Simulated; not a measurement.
# NH₃+ (doublet): one geometry, many settings at scale of all distances = 1.513

Aim: run NH₃+ (doublet) at one geometry under a spread of methods and options, and see what each costs and gives.

Computed with an electronic-structure code, Gaussian basis. Level: the settings change from run to run.

12 further runs of the same task are left out: 8 that didn't finish, 4 set aside as unsound or not needed.

## 1. The geometry

The geometry derives from a PBE0/def2-TZVP stationary point (not a proven minimum). All distances are scaled together.

4 atoms, charge 1, spin multiplicity 2.

Atoms are counted from 1 here; the program's logs count them from 0.

No contacts short enough for the rule that draws bonds.

## 2. CASSCF(3,4)/6-31G

Contents of in.yaml:

```yaml
crystal:
  periodic: [false, false, false]
  atoms:
    - {symbol: N, position_ang: [0.000000, 0.000000, 0.000000]}
    - {symbol: H, position_ang: [1.549344, 0.020812, -0.000106]}
    - {symbol: H, position_ang: [-0.792695, 1.331358, -0.004179]}
    - {symbol: H, position_ang: [-0.756648, -1.352170, 0.004285]}
basis:
  gaussian: {orbitals: 6-31G}
total_charge: 1
magnetization: {spin_polarized: false, initial_magnetization: 1}
correlation: {active_space: {window: {electrons: 3, orbitals: 4}}}
accuracy: high
output: {forces: true}
```

Launch:

```
$ dft run in.yaml --threads 1 --pin off --events-out ev --progress --plain --max-ram 2393MiB
```

The log of the run:

```text
Functional definition: HF
  name "HF"
  cite "Fock, Z. Phys. 61, 126 (1930) doi:10.1007/BF01340294"
  parent pbe
  exchange = exact_x
  correlation = 0
345 factors; integrals over basis functions are off by at most 1.2e-8 eV
mean field evaluation 1: about -1508.3493 eV, gradient 3.7e1 eV
mean field evaluation 2: about -1508.3488 eV, gradient 3.7e1 eV
mean field evaluation 4: about -1512.1616 eV, gradient 1.6e0 eV
mean field evaluation 8: about -1512.1792 eV, gradient 1.7e-4 eV
mean field evaluation 16: about -1508.0416 eV, gradient 1.0e0 eV
mean field evaluation 32: about -1507.9285 eV, gradient 6.7e-5 eV
mean field -1512.17924278 eV, -55.5715621803 hartree, gradient 1.0e-8 eV, S^2 0.750000; 4 other end points of the search recorded, 0 dependent functions left out
reference -1512.17924278 eV, -55.5715621803 hartree; 5, 4 occupied and 10, 11 virtual orbitals, 345 factors
state -1513.33601019 eV, -55.6140725984 hartree
the calculation of the forces begins
Total energy: -1513.33601019 eV, -55.6140725984 hartree
Atom 0 at     0.000000     0.000000     0.000000 Å, force    -1.269418    -0.017052     0.000087 eV/Å
Atom 1 at     1.549344     0.020812    -0.000106 Å, force    -4.569021    -0.061374     0.000313 eV/Å
Atom 2 at    -0.792695     1.331358    -0.004179 Å, force     2.982323    -4.658485     0.014617 eV/Å
Atom 3 at    -0.756648    -1.352170     0.004285 Å, force     2.856116     4.736910    -0.015017 eV/Å
Dipole moment:    -0.153811    -0.002066     0.000011 e Å
```

Run time: 0.48 s. Hardware: 1 thread of Intel Xeon Platinum 8488C, shared host.

From the report: 24 determinants; active occupations 1.92, 1.00, 0.08, 0.00.

## 3. CASCI(9,7)/6-31G

Edit in.yaml of step 2 so:

```diff
@@ -11,4 +11,2 @@
 magnetization: {spin_polarized: false, initial_magnetization: 1}
-correlation: {active_space: {window: {electrons: 3, orbitals: 4}}}
-accuracy: high
-output: {forces: true}
+correlation: {active_space: {window: {electrons: 9, orbitals: 7}, fixed_orbitals: true}}
```

Launched as before.

The log of the run:

```text
Functional definition: HF
  name "HF"
  cite "Fock, Z. Phys. 61, 126 (1930) doi:10.1007/BF01340294"
  parent pbe
  exchange = exact_x
  correlation = 0
228 factors; integrals over basis functions are off by at most 2.8e-4 eV
mean field evaluation 1: about -1508.3493 eV, gradient 3.7e1 eV
mean field evaluation 2: about -1508.3489 eV, gradient 3.7e1 eV
mean field evaluation 4: about -1512.1616 eV, gradient 1.6e0 eV
mean field evaluation 8: about -1512.1792 eV, gradient 1.7e-4 eV
mean field evaluation 16: about -1508.0572 eV, gradient 3.1e-2 eV
mean field evaluation 32: about -1508.2341 eV, gradient 2.2e0 eV
mean field -1512.17924339 eV, -55.5715622025 hartree, gradient 3.8e-7 eV, S^2 0.750000; 4 other end points of the search recorded, 0 dependent functions left out
reference -1512.17924339 eV, -55.5715622025 hartree; 5, 4 occupied and 10, 11 virtual orbitals, 228 factors
state -1513.29931957 eV, -55.6127242429 hartree
WARN: the results are in doubt because the space or a class takes a part of the degenerate orbitals at -3.2307 eV
Total energy: -1513.29931957 eV, -55.6127242429 hartree
In doubt: the space or a class takes a part of the degenerate orbitals at -3.2307 eV
```

It took 0.12 s on 1 thread of Intel Xeon Platinum 8488C, shared host.

From the report: 185 determinants; active occupations 2.00, 1.99, 1.98, 1.93, 1.00, 0.06, 0.03. Mind the lines of doubt at the end of the log.

## 4. CCSDT(Q) on ROHF/cc-pVDZ

Edit in.yaml of step 3 so:

```diff
@@ -8,5 +8,6 @@
 basis:
-  gaussian: {orbitals: 6-31G}
+  gaussian: {orbitals: cc-pVDZ}
 total_charge: 1
 magnetization: {spin_polarized: false, initial_magnetization: 1}
-correlation: {active_space: {window: {electrons: 9, orbitals: 7}, fixed_orbitals: true}}
+hamiltonian: {pseudopotentials: {relativity: none}}
+correlation: {method: ccsdt_q, electrons: valence}
```

Launched as before.

The log of the run, cut to the lines that bear on the results:

```text
Functional definition: HF
  name "HF"
  cite "Fock, Z. Phys. 61, 126 (1930) doi:10.1007/BF01340294"
  parent pbe
[...]
514 factors; integrals over basis functions are off by at most 2.1e-7 eV
[...]
mean field -1512.82534212 eV, -55.5953058932 hartree, gradient 2.1e-6 eV, S^2 0.750000; 0 other end points of the search recorded, 0 dependent functions left out
[...]
1 core orbitals not correlated: weight in the atoms' cores, before any rotation towards them, 1.000 or more for the frozen orbitals, at most 0.000 for the correlated occupied ones
reference -1512.82534212 eV, -55.5953058932 hartree; 4, 3 occupied and 24, 25 virtual orbitals, 514 factors
second order -4.84675359 eV of doubles, -0.09581041 eV of singles
cycle   1  -5.27795790 eV  change   -3.3e-1 eV  update   7.9e-2
[...]
cycle  16  -5.90758233 eV  change    1.3e-7 eV  update   3.7e-7
perturbative correction -0.01968432 eV, -0.0007233855 hartree
Total energy: -1518.75260877 eV, -55.8131289249 hartree
```

Run time: 3.4 s. Hardware: 1 thread of Intel Xeon Platinum 8488C, shared host.

From the report: correlation -5.9273 eV; T1 0.032; largest double amplitude 0.11.

## 5. CASSCF(5,6)/6-31G

Edit in.yaml of step 4 so:

```diff
@@ -8,6 +8,5 @@
 basis:
-  gaussian: {orbitals: cc-pVDZ}
+  gaussian: {orbitals: 6-31G}
 total_charge: 1
 magnetization: {spin_polarized: false, initial_magnetization: 1}
-hamiltonian: {pseudopotentials: {relativity: none}}
-correlation: {method: ccsdt_q, electrons: valence}
+correlation: {active_space: {window: {electrons: 5, orbitals: 6}}}
```

Same command.

The log of the run:

```text
Functional definition: HF
  name "HF"
  cite "Fock, Z. Phys. 61, 126 (1930) doi:10.1007/BF01340294"
  parent pbe
  exchange = exact_x
  correlation = 0
228 factors; integrals over basis functions are off by at most 2.8e-4 eV
mean field evaluation 1: about -1508.3493 eV, gradient 3.7e1 eV
mean field evaluation 2: about -1508.3489 eV, gradient 3.7e1 eV
mean field evaluation 4: about -1512.1616 eV, gradient 1.6e0 eV
mean field evaluation 8: about -1512.1792 eV, gradient 1.7e-4 eV
mean field evaluation 16: about -1508.0572 eV, gradient 3.1e-2 eV
mean field evaluation 32: about -1508.2341 eV, gradient 2.2e0 eV
mean field -1512.17924339 eV, -55.5715622025 hartree, gradient 3.8e-7 eV, S^2 0.750000; 4 other end points of the search recorded, 0 dependent functions left out
reference -1512.17924339 eV, -55.5715622025 hartree; 5, 4 occupied and 10, 11 virtual orbitals, 228 factors
state -1514.63229445 eV, -55.6617101663 hartree
Total energy: -1514.63229445 eV, -55.6617101663 hartree
```

It took 2.1 s on 1 thread of Intel Xeon Platinum 8488C, shared host.

From the report: 300 determinants; active occupations 1.93, 1.91, 0.99, 0.08, 0.08, 0.01.

## 6. CCSDTQ on ROHF/6-31G

Edit in.yaml of step 5 so:

```diff
@@ -11,2 +11,3 @@
 magnetization: {spin_polarized: false, initial_magnetization: 1}
-correlation: {active_space: {window: {electrons: 5, orbitals: 6}}}
+correlation: {method: ccsdtq, electrons: outside_noble_gas}
+scf: {omitted_lower_state_checks: [cluster_reference]}
```

The command is unchanged.

The log of the run, cut to the lines that bear on the results:

```text
Functional definition: HF
  name "HF"
  cite "Fock, Z. Phys. 61, 126 (1930) doi:10.1007/BF01340294"
  parent pbe
[...]
345 factors; integrals over basis functions are off by at most 2.2e-8 eV
[...]
mean field -1512.17924277 eV, -55.5715621797 hartree, gradient 3.8e-7 eV, S^2 0.750000; 4 other end points of the search recorded, 0 dependent functions left out
1 core orbitals not correlated: weight in the atoms' cores, before any rotation towards them, 1.000 or more for the frozen orbitals, at most 0.000 for the correlated occupied ones
reference -1512.17924277 eV, -55.5715621797 hartree; 4, 3 occupied and 10, 11 virtual orbitals, 345 factors
second order -3.43179282 eV of doubles, -0.03991287 eV of singles
cycle   1  -3.75998369 eV  change   -2.9e-1 eV  update   8.5e-2
[...]
cycle  17  -4.41052300 eV  change   -3.4e-7 eV  update   5.3e-7
Total energy: -1516.58976577 eV, -55.7336459105 hartree
Checks for a lower state left out: cluster_reference
```

Run time: 11 s. Hardware: 1 thread of Intel Xeon Platinum 8488C, shared host.

From the report: correlation -4.4105 eV; T1 0.036; largest double amplitude 0.12.

## 7. All runs side by side

Where basis and cores are those of an earlier FCI/6-31G run (-1516.5911 eV), and the state is the same kind, the miss against it is given. † marks a result that the program doubts.

| level | correlated | functions | energy (eV) | from FCI (meV) | time |
| --- | --- | --- | --- | --- | --- |
| CASSCF(3,4)/6-31G |  | 15 | -1513.3360 | 3255.1 | 0.48 s |
| CASCI(9,7)/6-31G † |  | 15 | -1513.2993 | 3291.8 | 0.12 s |
| CCSDT(Q) on ROHF/cc-pVDZ | valence | 29 | -1518.7526 |  | 3.4 s |
| CASSCF(5,6)/6-31G |  | 15 | -1514.6323 | 1958.8 | 2.1 s |
| CCSDTQ on ROHF/6-31G | outside noble gas | 15 | -1516.5898 | 1.3 | 11 s |

## 8. Summary of results

| quantity | value |
| --- | --- |
| runs | 5 |
| quickest | CASCI(9,7)/6-31G †, 0.12 s |
| slowest | CCSDTQ on ROHF/6-31G, 11 s |

In words: Total energies in different bases, with other cores or another treatment of relativity can't be set against each other. CCSDTQ on ROHF/6-31G took 92 times as long as CASCI(9,7)/6-31G †; the jobs differ in more than the method. Hartree-Fock, CASSCF and CASCI lack dynamic correlation by design.
